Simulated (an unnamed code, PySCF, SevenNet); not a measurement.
Rock-salt LiF, bulk modulus

Reference value: 76.3 GPa (measured, 0 K value with the zero-point phonon effect removed; as tabulated in Mejia-Rodriguez and Trickey (2018), arXiv:1807.09216).

```csv
level (code),value (GPa),cell (Å³/atom),error (%)
SevenNet-l3i5,59.3,8.52,-22
LDA (unnamed code),86.8,7.47,+13.8
PBE (unnamed code),67.1,8.41,-12.1
PBE-D3(BJ) (unnamed code),74.6,8.00,-2.2
r²SCAN-D4 (unnamed code),78.6,7.88,+3.0
Hartree–Fock (unnamed code),77.7,7.97,+1.8
MP2 (PySCF),67.7 ± 3,8.20,-11.3
```

Once the reference is moved by up to 1.7 % (a margin picked here for doubts on the reference and the settings) and values within 1.7 % count as equal, the nearest can be Hartree–Fock (+1.8 %), PBE-D3(BJ) (-2.2 %) or r²SCAN-D4 (+3.0 %). Of all the levels listed, SevenNet-l3i5 (-22 %) misses by most. Within 5 %: PBE-D3(BJ), r²SCAN-D4, Hartree–Fock.

A ± on a computed value is a rough bar: the spread of its extrapolation, a floor set from checks against published values, or a statistical error. The MP2 run leaves the Li 1s shell uncorrelated, so its miss is not that of MP2 with all electrons correlated. Each level is taken at its own relaxed cell. Cutoffs and k meshes differ between the levels. The unnamed code's density-functional and Hartree–Fock values are scalar-relativistic unless marked +SOC, with PAW data made under PBE.

Machine-learned potentials (SevenNet-l3i5) are trained on DFT data: a solid inside that data is no test of them.

Differences are worked out from the printed values.

The unnamed code is a first-principles code.
